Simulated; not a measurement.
According to PBE in a plane-wave PAW code, Cu in the fcc (Cu type) structure (Fm-3m) relaxes to a = 3.629 Å. Cu has 12 nearest neighbours from 2.57 Å (cuboctahedral).

Electronic character: metallic (no gap).

The bulk modulus is 141 GPa. The relaxed-ion elastic constants in GPa are C11 = 177, C12 = 124, C44 = 78.9. The elastic constants imply a Debye temperature near 352 K.

Measured, for comparison: a (Å) 3.595 [static lattice; 0 K; as given in Gábor I. Csonka, John P. Perdew, Adrienn Ruzsinszky et al., Physical Review B (2009), arXiv:0903.4037] against 3.629; B₀ (GPa) 144 [static lattice; 0 K; as given in Daniel Mejia-Rodriguez, S. B. Trickey, Physical review. B. (2018), arXiv:1807.09216] against 141; C11 (GPa) 176 [0 K or low temperature; 0 K; as given in Cristiano Malica, Andrea Dal Corso, Journal of Physics Condensed Matter (2021), arXiv:2109.00459] against 177. The calculation is for a static lattice.

Symmetry was held in the PBE relaxation. The run is not spin-polarised. As this level gives no gap, shear constants depend on the k-mesh and smearing (Fermi–Dirac, 0.1 eV here).

Potentials: the later of the program's two PAW sets.
